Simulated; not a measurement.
**Question.** Al (fcc (Cu type), space group No. 225) is relaxed with r²SCAN+D4 (plane waves, PAW). What lattice parameters of the conventional cell result?

**Answer.** a = 3.976 Å.

Measured, for comparison: a (Å) 4.018 [static lattice; 0 K; as given in Daniel Mejia-Rodriguez, S. B. Trickey, Physical review. B. (2018), arXiv:1807.09216] against 3.976. The calculation is for a static lattice.

Space group Fm-3m (fcc (Cu type)). The cell was relaxed with r²SCAN+D4 under the symmetry of its start. The pairwise dispersion correction was not fitted to metals.

Potentials: the later of the program's two PAW sets.
